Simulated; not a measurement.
With DFT-HSE06 with PAW potentials, CsI in the CsCl type structure (Pm-3m) relaxes to a = 4.637 Å. Cs has 8 nearest neighbours from 4.02 Å (cubic); I has 8 nearest neighbours from 4.02 Å (cubic).

The Kohn–Sham gap is 4.73 eV (indirect). The valence maximum lies at M and the conduction minimum at Γ. Gap from HSE06 with spin–orbit coupling: 4.48 eV (at the special points and the edges found without it).

The bulk modulus is 10.5 GPa. Bader charges are Cs +0.82, I -0.82 e.

Measured, for comparison: gap (eV) 6.20 [temperature not stated; as given in arXiv:cond-mat/9809176] against 4.73 (4.48 with spin–orbit coupling). The calculation is for a static lattice.

The cell was relaxed with HSE06 under the symmetry of its start. The hybrid was solved on a coarse mesh, the path and, where they were found, the r²SCAN edge points; its band edges are the extreme levels among these. Spin–orbit coupling is left out wherever it is not named.

Potentials: the later of the program's two PAW sets.
